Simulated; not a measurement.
# SiP₂ (singlet): SPW92, PBE, r2SCAN, PBE0, B3LYP, CAM-B3LYP, wB97M-V over vertical spin and charge gaps and displaced geometries, cc-pVDZ

Aim: run SiP₂ (singlet) with these functionals over vertical spin and charge gaps and displaced geometries, and hold them against the top wave-function level at the same points.

Program: an electronic-structure code, Gaussian basis. Level of theory: cc-pVDZ, all electrons in the functionals. These are calculated values, not measurements.

The runs, in order: SPW92, PBE, r2SCAN, PBE0, B3LYP, CAM-B3LYP, wB97M-V, at charge 0, singlet; charge 0, triplet; charge 1, doublet; displaced geometry v1; displaced geometry v2 (not every functional at every point).

14 further runs of the same task are left out: 9 that didn't finish, 5 set aside as unsound or not needed.

### Step 1. The geometry

The geometry is a PBE0/def2-TZVP stationary point (not a proven minimum).

3 atoms, charge 0, spin multiplicity 1.

Atoms are counted from 1 here; the program's logs count them from 0.

Bond lengths: P1–Si2 2.037 Å, Si2–P3 2.037 Å. Angles: P1–Si2–P3 180.0°.

No dispersion term is added; wB97M-V holds VV10 nonlocal correlation. B3LYP takes the VWN-RPA correlation.

The geometry shown and the zero of energy belong to the point charge 0, singlet. The yardstick, UCCSD(T), and other wave-function levels (R restricted, U unrestricted, valence and pair active spaces) come from earlier runs.

### Step 2. SPW92, charge 0, singlet

Contents of in.yaml:

```yaml
crystal:
  periodic: [false, false, false]
  atoms:
    - {symbol: P, position_ang: [0.000000, 0.000000, 2.037300]}
    - {symbol: Si, position_ang: [0.000000, 0.000000, 0.000000]}
    - {symbol: P, position_ang: [0.000000, 0.000000, -2.037300]}
basis:
  gaussian: {orbitals: cc-pVDZ}
magnetization: {spin_polarized: true, initial_magnetization: 0}
hamiltonian: {xc: {name: SPW92}}
```

The run is started by

```console
dft run in.yaml --threads 1 --pin off --events-out ev --progress --plain --max-ram 2393MiB
```

Output, cut to the lines that bear on the results:

```text
Functional definition: SPW92
  name "SPW92"
  cite "Dirac, Proc. Camb. Phil. Soc. 26, 376 (1930) doi:10.1017/S0305004100016108"
  cite "Slater, Phys. Rev. 81, 385 (1951) doi:10.1103/PhysRev.81.385"
  cite "Perdew & Wang, Phys. Rev. B 45, 13244 (1992) doi:10.1103/PhysRevB.45.13244"
[...]
569 factors; integrals over basis functions are off by at most 7.6e-4 eV
[...]
mean field -26352.55572616 eV, -968.4385605326 hartree, gradient 1.6e-5 eV, S^2 1.005147; 13 other end points of the search recorded, 0 dependent functions left out
reference -26352.55575248 eV, -968.4385614997 hartree; 22, 22 occupied and 32, 32 virtual orbitals, 569 factors
Total energy: -26352.55575248 eV, -968.4385614997 hartree
```

It took 7 s on 1 thread of Arm Neoverse V1, shared host.

From the report: ⟨S²⟩ of the determinant 1.005 (pure singlet: 0.00). The determinant is far from a pure spin state, so its energy mixes those of several spin states (harmless only where they are near-degenerate, as at dissociation).

### Step 3. SPW92, displaced geometry v1

Contents of in.yaml:

```yaml
crystal:
  periodic: [false, false, false]
  atoms:
    - {symbol: P, position_ang: [-0.015433, -0.009008, 2.058940]}
    - {symbol: Si, position_ang: [-0.016266, -0.025151, 0.010487]}
    - {symbol: P, position_ang: [0.031698, 0.034159, -2.069427]}
basis:
  gaussian: {orbitals: cc-pVDZ}
magnetization: {spin_polarized: true, initial_magnetization: 0}
hamiltonian: {xc: {name: SPW92}}
```

Same command.

Output, cut to the lines that bear on the results:

```text
Functional definition: SPW92
  name "SPW92"
  cite "Dirac, Proc. Camb. Phil. Soc. 26, 376 (1930) doi:10.1017/S0305004100016108"
  cite "Slater, Phys. Rev. 81, 385 (1951) doi:10.1103/PhysRev.81.385"
  cite "Perdew & Wang, Phys. Rev. B 45, 13244 (1992) doi:10.1103/PhysRevB.45.13244"
[...]
569 factors; integrals over basis functions are off by at most 7.4e-4 eV
[...]
mean field -26352.56556115 eV, -968.4389219618 hartree, gradient 5.1e-6 eV, S^2 1.005530; 13 other end points of the search recorded, 0 dependent functions left out
reference -26352.56558756 eV, -968.4389229323 hartree; 22, 22 occupied and 32, 32 virtual orbitals, 569 factors
Total energy: -26352.56558756 eV, -968.4389229323 hartree
```

It took 10 s on 1 thread of Arm Neoverse V1, shared host.

From the report: ⟨S²⟩ of the determinant 1.006 (pure singlet: 0.00). The determinant is far from a pure spin state, so its energy mixes those of several spin states (harmless only where they are near-degenerate, as at dissociation).

From charge 0, singlet: -0.9 kJ/mol.

### Step 4. SPW92, displaced geometry v2

Contents of in.yaml:

```yaml
crystal:
  periodic: [false, false, false]
  atoms:
    - {symbol: P, position_ang: [0.084376, 0.005225, 2.032298]}
    - {symbol: Si, position_ang: [-0.080498, 0.013599, 0.006591]}
    - {symbol: P, position_ang: [-0.003878, -0.018825, -2.038889]}
basis:
  gaussian: {orbitals: cc-pVDZ}
magnetization: {spin_polarized: true, initial_magnetization: 0}
hamiltonian: {xc: {name: SPW92}}
```

Launched as before.

Output, cut to the lines that bear on the results:

```text
Functional definition: SPW92
  name "SPW92"
  cite "Dirac, Proc. Camb. Phil. Soc. 26, 376 (1930) doi:10.1017/S0305004100016108"
  cite "Slater, Phys. Rev. 81, 385 (1951) doi:10.1103/PhysRev.81.385"
  cite "Perdew & Wang, Phys. Rev. B 45, 13244 (1992) doi:10.1103/PhysRevB.45.13244"
[...]
569 factors; integrals over basis functions are off by at most 7.6e-4 eV
[...]
mean field -26352.55108178 eV, -968.4383898546 hartree, gradient 1.7e-6 eV, S^2 1.005195; 13 other end points of the search recorded, 0 dependent functions left out
reference -26352.55110847 eV, -968.4383908355 hartree; 22, 22 occupied and 32, 32 virtual orbitals, 569 factors
Total energy: -26352.55110847 eV, -968.4383908355 hartree
```

Run time: 11 s. Hardware: 1 thread of Arm Neoverse V1, shared host.

From the report: ⟨S²⟩ of the determinant 1.005 (pure singlet: 0.00). The determinant is far from a pure spin state, so its energy mixes those of several spin states (harmless only where they are near-degenerate, as at dissociation).

From charge 0, singlet: +0.4 kJ/mol.

### Step 5. PBE, charge 0, singlet

Contents of in.yaml:

```yaml
crystal:
  periodic: [false, false, false]
  atoms:
    - {symbol: P, position_ang: [0.000000, 0.000000, 2.037300]}
    - {symbol: Si, position_ang: [0.000000, 0.000000, 0.000000]}
    - {symbol: P, position_ang: [0.000000, 0.000000, -2.037300]}
basis:
  gaussian: {orbitals: cc-pVDZ}
magnetization: {spin_polarized: true, initial_magnetization: 0}
hamiltonian: {xc: {name: PBE}}
output: {orbitals: {seedname: orbitals}}
```

Same command.

Output, cut to the lines that bear on the results:

```text
Functional definition: PBE
  name "PBE"
  cite "Perdew, Burke & Ernzerhof, Phys. Rev. Lett. 77, 3865 (1996) doi:10.1103/PhysRevLett.77.3865"
  parent pbe
[...]
569 factors; integrals over basis functions are off by at most 7.6e-4 eV
[...]
mean field -26440.15001579 eV, -971.6575913029 hartree, gradient 3.0e-5 eV, S^2 1.016227; 14 other end points of the search recorded, 0 dependent functions left out
reference -26440.15004403 eV, -971.6575923409 hartree; 22, 22 occupied and 32, 32 virtual orbitals, 569 factors
Total energy: -26440.15004403 eV, -971.6575923409 hartree
```

Run time: 16 s. Hardware: 1 thread of Arm Neoverse V1, shared host.

From the report: ⟨S²⟩ of the determinant 1.016 (pure singlet: 0.00). The determinant is far from a pure spin state, so its energy mixes those of several spin states (harmless only where they are near-degenerate, as at dissociation).

### Step 6. PBE, charge 0, triplet

Edit in.yaml of step 5 so:

```diff
@@ -8,3 +8,3 @@
   gaussian: {orbitals: cc-pVDZ}
-magnetization: {spin_polarized: true, initial_magnetization: 0}
+magnetization: {spin_polarized: true, initial_magnetization: 2}
 hamiltonian: {xc: {name: PBE}}
```

The command is unchanged.

Output, cut to the lines that bear on the results:

```text
Functional definition: PBE
  name "PBE"
  cite "Perdew, Burke & Ernzerhof, Phys. Rev. Lett. 77, 3865 (1996) doi:10.1103/PhysRevLett.77.3865"
  parent pbe
[...]
569 factors; integrals over basis functions are off by at most 7.6e-4 eV
[...]
mean field -26440.37018374 eV, -971.6656823260 hartree, gradient 1.1e-5 eV, S^2 2.049108; 6 other end points of the search recorded, 0 dependent functions left out
reference -26440.37021233 eV, -971.6656833767 hartree; 23, 21 occupied and 31, 33 virtual orbitals, 569 factors
Total energy: -26440.37021233 eV, -971.6656833767 hartree
```

Wall time 7 s (1 thread of Arm Neoverse V1, shared host).

From the report: ⟨S²⟩ of the determinant 2.049 (pure triplet: 2.00).

From charge 0, singlet: -21.2 kJ/mol.

### Step 7. PBE, charge 1, doublet

Edit in.yaml of step 6 so:

```diff
@@ -8,3 +8,4 @@
   gaussian: {orbitals: cc-pVDZ}
-magnetization: {spin_polarized: true, initial_magnetization: 2}
+total_charge: 1
+magnetization: {spin_polarized: true, initial_magnetization: 1}
 hamiltonian: {xc: {name: PBE}}
```

Same command.

Output, cut to the lines that bear on the results:

```text
Functional definition: PBE
  name "PBE"
  cite "Perdew, Burke & Ernzerhof, Phys. Rev. Lett. 77, 3865 (1996) doi:10.1103/PhysRevLett.77.3865"
  parent pbe
[...]
569 factors; integrals over basis functions are off by at most 7.6e-4 eV
[...]
mean field -26431.39877105 eV, -971.3359889904 hartree, gradient 1.6e-5 eV, S^2 1.092201; 15 other end points of the search recorded, 0 dependent functions left out
reference -26431.39879801 eV, -971.3359899812 hartree; 22, 21 occupied and 32, 33 virtual orbitals, 569 factors
Total energy: -26431.39879801 eV, -971.3359899812 hartree
```

Wall time 15 s (1 thread of Arm Neoverse V1, shared host).

From the report: ⟨S²⟩ of the determinant 1.092 (pure doublet: 0.75).

From charge 0, singlet: +844.4 kJ/mol.

### Step 8. PBE, displaced geometry v1

Contents of in.yaml:

```yaml
crystal:
  periodic: [false, false, false]
  atoms:
    - {symbol: P, position_ang: [-0.015433, -0.009008, 2.058940]}
    - {symbol: Si, position_ang: [-0.016266, -0.025151, 0.010487]}
    - {symbol: P, position_ang: [0.031698, 0.034159, -2.069427]}
basis:
  gaussian: {orbitals: cc-pVDZ}
magnetization: {spin_polarized: true, initial_magnetization: 0}
hamiltonian: {xc: {name: PBE}}
output: {orbitals: {seedname: orbitals}}
```

Same command.

Output, cut to the lines that bear on the results:

```text
Functional definition: PBE
  name "PBE"
  cite "Perdew, Burke & Ernzerhof, Phys. Rev. Lett. 77, 3865 (1996) doi:10.1103/PhysRevLett.77.3865"
  parent pbe
[...]
569 factors; integrals over basis functions are off by at most 7.4e-4 eV
[...]
mean field -26440.17826263 eV, -971.6586293550 hartree, gradient 8.4e-6 eV, S^2 1.017551; 18 other end points of the search recorded, 0 dependent functions left out
reference -26440.17829097 eV, -971.6586303968 hartree; 22, 22 occupied and 32, 32 virtual orbitals, 569 factors
Total energy: -26440.17829097 eV, -971.6586303968 hartree
```

Wall time 29 s (1 thread of Arm Neoverse V1, shared host).

From the report: ⟨S²⟩ of the determinant 1.018 (pure singlet: 0.00). The determinant is far from a pure spin state, so its energy mixes those of several spin states (harmless only where they are near-degenerate, as at dissociation).

From charge 0, singlet: -2.7 kJ/mol.

### Step 9. PBE, displaced geometry v2

Contents of in.yaml:

```yaml
crystal:
  periodic: [false, false, false]
  atoms:
    - {symbol: P, position_ang: [0.084376, 0.005225, 2.032298]}
    - {symbol: Si, position_ang: [-0.080498, 0.013599, 0.006591]}
    - {symbol: P, position_ang: [-0.003878, -0.018825, -2.038889]}
basis:
  gaussian: {orbitals: cc-pVDZ}
magnetization: {spin_polarized: true, initial_magnetization: 0}
hamiltonian: {xc: {name: PBE}}
output: {orbitals: {seedname: orbitals}}
```

Launched as before.

Output, cut to the lines that bear on the results:

```text
Functional definition: PBE
  name "PBE"
  cite "Perdew, Burke & Ernzerhof, Phys. Rev. Lett. 77, 3865 (1996) doi:10.1103/PhysRevLett.77.3865"
  parent pbe
[...]
569 factors; integrals over basis functions are off by at most 7.6e-4 eV
[...]
mean field -26440.14713270 eV, -971.6574853512 hartree, gradient 6.5e-6 eV, S^2 1.016434; 19 other end points of the search recorded, 0 dependent functions left out
reference -26440.14716133 eV, -971.6574864034 hartree; 22, 22 occupied and 32, 32 virtual orbitals, 569 factors
Total energy: -26440.14716133 eV, -971.6574864034 hartree
```

It took 30 s on 1 thread of Arm Neoverse V1, shared host.

From the report: ⟨S²⟩ of the determinant 1.016 (pure singlet: 0.00). The determinant is far from a pure spin state, so its energy mixes those of several spin states (harmless only where they are near-degenerate, as at dissociation).

From charge 0, singlet: +0.3 kJ/mol.

### Step 10. r2SCAN, charge 0, singlet

Contents of in.yaml:

```yaml
crystal:
  periodic: [false, false, false]
  atoms:
    - {symbol: P, position_ang: [0.000000, 0.000000, 2.037300]}
    - {symbol: Si, position_ang: [0.000000, 0.000000, 0.000000]}
    - {symbol: P, position_ang: [0.000000, 0.000000, -2.037300]}
basis:
  gaussian: {orbitals: cc-pVDZ}
magnetization: {spin_polarized: true, initial_magnetization: 0}
hamiltonian: {xc: {name: r2SCAN}}
output: {forces: true}
```

Launched as before.

Output:

```text
Functional definition: r2SCAN
  name "r2SCAN"
  cite "Furness, Kaplan, Ning, Perdew & Sun, J. Phys. Chem. Lett. 11, 8208 (2020) doi:10.1021/acs.jpclett.0c02405"
  cite "Furness, Kaplan, Ning, Perdew & Sun, J. Phys. Chem. Lett. 11, 9248 (2020) doi:10.1021/acs.jpclett.0c03077"
  parent r2scan
  parameter k0 = 0.174
  parameter k1 = 0.065
  parameter a1 = 4.9479
  exchange = r2scan_x(k0 = k0, k1 = k1, a1 = a1)
  correlation = r2scan_c
569 factors; integrals over basis functions are off by at most 7.6e-4 eV
mean field evaluation 1: about -26449.1750 eV, gradient 7.4e0 eV
mean field evaluation 2: about -26449.3359 eV, gradient 6.0e0 eV
mean field evaluation 4: about -26449.5882 eV, gradient 2.1e0 eV
mean field evaluation 8: about -26449.5851 eV, gradient 2.2e0 eV
mean field evaluation 16: about -26450.4007 eV, gradient 1.5e-2 eV
mean field evaluation 32: about -26450.0316 eV, gradient 2.4e0 eV
mean field evaluation 64: about -26448.4736 eV, gradient 3.0e-1 eV
mean field evaluation 96: about -26449.4667 eV, gradient 2.9e0 eV
mean field evaluation 128: about -26449.4535 eV, gradient 2.0e0 eV
mean field evaluation 160: about -26448.4810 eV, gradient 4.7e-2 eV
mean field -26450.40158860 eV, -972.0343296549 hartree, gradient 1.5e-5 eV, S^2 1.052621; 13 other end points of the search recorded, 0 dependent functions left out
the calculation of the forces begins
reference -26450.40159685 eV, -972.0343299580 hartree; 22, 22 occupied and 32, 32 virtual orbitals, 569 factors
Total energy: -26450.40159685 eV, -972.0343299580 hartree
Atom 0 at     0.000000     0.000000     2.037300 Å, force     0.000000    -0.000000     0.640133 eV/Å
Atom 1 at     0.000000     0.000000     0.000000 Å, force    -0.000000     0.000000    -0.000000 eV/Å
Atom 2 at     0.000000     0.000000    -2.037300 Å, force    -0.000000    -0.000000    -0.640133 eV/Å
Dipole moment:    -0.000000     0.000000    -0.000000 e Å
```

Wall time 46 s (1 thread of Arm Neoverse V1, shared host).

From the report: ⟨S²⟩ of the determinant 1.053 (pure singlet: 0.00). The determinant is far from a pure spin state, so its energy mixes those of several spin states (harmless only where they are near-degenerate, as at dissociation).

### Step 11. r2SCAN, charge 0, triplet

Edit in.yaml of step 10 so:

```diff
@@ -8,4 +8,3 @@
   gaussian: {orbitals: cc-pVDZ}
-magnetization: {spin_polarized: true, initial_magnetization: 0}
+magnetization: {spin_polarized: true, initial_magnetization: 2}
 hamiltonian: {xc: {name: r2SCAN}}
-output: {forces: true}
```

The command is unchanged.

Output, cut to the lines that bear on the results:

```text
Functional definition: r2SCAN
  name "r2SCAN"
  cite "Furness, Kaplan, Ning, Perdew & Sun, J. Phys. Chem. Lett. 11, 8208 (2020) doi:10.1021/acs.jpclett.0c02405"
  cite "Furness, Kaplan, Ning, Perdew & Sun, J. Phys. Chem. Lett. 11, 9248 (2020) doi:10.1021/acs.jpclett.0c03077"
  parent r2scan
[...]
569 factors; integrals over basis functions are off by at most 7.6e-4 eV
[...]
mean field -26450.66560527 eV, -972.0440320887 hartree, gradient 4.7e-5 eV, S^2 2.119358; 7 other end points of the search recorded, 0 dependent functions left out
reference -26450.66561362 eV, -972.0440323953 hartree; 23, 21 occupied and 31, 33 virtual orbitals, 569 factors
Total energy: -26450.66561362 eV, -972.0440323953 hartree
```

It took 16 s on 1 thread of Arm Neoverse V1, shared host.

From the report: ⟨S²⟩ of the determinant 2.119 (pure triplet: 2.00).

From charge 0, singlet: -25.5 kJ/mol.

### Step 12. r2SCAN, charge 1, doublet

Edit in.yaml of step 11 so:

```diff
@@ -8,3 +8,4 @@
   gaussian: {orbitals: cc-pVDZ}
-magnetization: {spin_polarized: true, initial_magnetization: 2}
+total_charge: 1
+magnetization: {spin_polarized: true, initial_magnetization: 1}
 hamiltonian: {xc: {name: r2SCAN}}
```

Launched as before.

Output, cut to the lines that bear on the results:

```text
Functional definition: r2SCAN
  name "r2SCAN"
  cite "Furness, Kaplan, Ning, Perdew & Sun, J. Phys. Chem. Lett. 11, 8208 (2020) doi:10.1021/acs.jpclett.0c02405"
  cite "Furness, Kaplan, Ning, Perdew & Sun, J. Phys. Chem. Lett. 11, 9248 (2020) doi:10.1021/acs.jpclett.0c03077"
  parent r2scan
[...]
569 factors; integrals over basis functions are off by at most 7.6e-4 eV
[...]
mean field -26441.51936913 eV, -971.7079141099 hartree, gradient 1.9e-5 eV, S^2 1.418953; 19 other end points of the search recorded, 0 dependent functions left out
reference -26441.51937804 eV, -971.7079144373 hartree; 22, 21 occupied and 32, 33 virtual orbitals, 569 factors
Total energy: -26441.51937804 eV, -971.7079144373 hartree
```

Run time: 40 s. Hardware: 1 thread of Arm Neoverse V1, shared host.

From the report: ⟨S²⟩ of the determinant 1.419 (pure doublet: 0.75). The determinant is far from a pure spin state, so its energy mixes those of several spin states (harmless only where they are near-degenerate, as at dissociation).

From charge 0, singlet: +857.0 kJ/mol.

### Step 13. r2SCAN, displaced geometry v2

Contents of in.yaml:

```yaml
crystal:
  periodic: [false, false, false]
  atoms:
    - {symbol: P, position_ang: [0.084376, 0.005225, 2.032298]}
    - {symbol: Si, position_ang: [-0.080498, 0.013599, 0.006591]}
    - {symbol: P, position_ang: [-0.003878, -0.018825, -2.038889]}
basis:
  gaussian: {orbitals: cc-pVDZ}
magnetization: {spin_polarized: true, initial_magnetization: 0}
hamiltonian: {xc: {name: r2SCAN}}
```

Same command.

Output, cut to the lines that bear on the results:

```text
Functional definition: r2SCAN
  name "r2SCAN"
  cite "Furness, Kaplan, Ning, Perdew & Sun, J. Phys. Chem. Lett. 11, 8208 (2020) doi:10.1021/acs.jpclett.0c02405"
  cite "Furness, Kaplan, Ning, Perdew & Sun, J. Phys. Chem. Lett. 11, 9248 (2020) doi:10.1021/acs.jpclett.0c03077"
  parent r2scan
[...]
569 factors; integrals over basis functions are off by at most 7.6e-4 eV
[...]
mean field -26450.39731685 eV, -972.0341726710 hartree, gradient 2.8e-6 eV, S^2 1.053358; 21 other end points of the search recorded, 0 dependent functions left out
reference -26450.39732515 eV, -972.0341729761 hartree; 22, 22 occupied and 32, 32 virtual orbitals, 569 factors
Total energy: -26450.39732515 eV, -972.0341729761 hartree
```

Run time: 2 min. Hardware: 1 thread of Arm Neoverse V1, shared host.

From the report: ⟨S²⟩ of the determinant 1.053 (pure singlet: 0.00). The determinant is far from a pure spin state, so its energy mixes those of several spin states (harmless only where they are near-degenerate, as at dissociation).

From charge 0, singlet: +0.4 kJ/mol.

### Step 14. PBE0, charge 0, singlet

Contents of in.yaml:

```yaml
crystal:
  periodic: [false, false, false]
  atoms:
    - {symbol: P, position_ang: [0.000000, 0.000000, 2.037300]}
    - {symbol: Si, position_ang: [0.000000, 0.000000, 0.000000]}
    - {symbol: P, position_ang: [0.000000, 0.000000, -2.037300]}
basis:
  gaussian: {orbitals: cc-pVDZ}
magnetization: {spin_polarized: true, initial_magnetization: 0}
hamiltonian: {xc: {name: PBE0}}
output: {forces: true, orbitals: {seedname: orbitals}}
```

Launched as before.

Output:

```text
Functional definition: PBE0
  name "PBE0"
  cite "Adamo & Barone, J. Chem. Phys. 110, 6158 (1999) doi:10.1063/1.478522"
  cite "Perdew, Burke & Ernzerhof, Phys. Rev. Lett. 77, 3865 (1996) doi:10.1103/PhysRevLett.77.3865"
  parent pbe
  parameter a = 0.25
  parameter kappa = 0.804
  parameter beta = 0.06672455060314922
  exchange = (1 - a)*pbe_x(kappa = kappa, mu = beta*pi^2/3) + a*exact_x
  correlation = pbe_c(beta = beta)
569 factors; integrals over basis functions are off by at most 7.6e-4 eV
mean field evaluation 1: about -26440.9871 eV, gradient 5.8e0 eV
mean field evaluation 2: about -26441.1896 eV, gradient 3.2e0 eV
mean field evaluation 4: about -26441.2642 eV, gradient 1.1e-1 eV
mean field evaluation 8: about -26441.3571 eV, gradient 4.4e-3 eV
mean field evaluation 16: about -26441.4736 eV, gradient 7.7e-1 eV
mean field evaluation 32: about -26441.5053 eV, gradient 1.9e-1 eV
mean field evaluation 64: about -26441.3571 eV, gradient 3.3e-3 eV
mean field evaluation 96: about -26441.1698 eV, gradient 3.5e0 eV
mean field -26442.08057760 eV, -971.7285381410 hartree, gradient 6.4e-6 eV, S^2 1.067834; 8 other end points of the search recorded, 0 dependent functions left out
the calculation of the forces begins
reference -26442.08059878 eV, -971.7285389193 hartree; 22, 22 occupied and 32, 32 virtual orbitals, 569 factors
Total energy: -26442.08059878 eV, -971.7285389193 hartree
Atom 0 at     0.000000     0.000000     2.037300 Å, force    -0.000000     0.000000     0.477167 eV/Å
Atom 1 at     0.000000     0.000000     0.000000 Å, force     0.000000    -0.000000    -0.000000 eV/Å
Atom 2 at     0.000000     0.000000    -2.037300 Å, force    -0.000000    -0.000000    -0.477167 eV/Å
Dipole moment:    -0.000000     0.000000    -0.000000 e Å
```

Run time: 14 s. Hardware: 1 thread of Arm Neoverse V1, shared host.

From the report: ⟨S²⟩ of the determinant 1.068 (pure singlet: 0.00). The determinant is far from a pure spin state, so its energy mixes those of several spin states (harmless only where they are near-degenerate, as at dissociation).

(Part 1 of 3 ends here.)
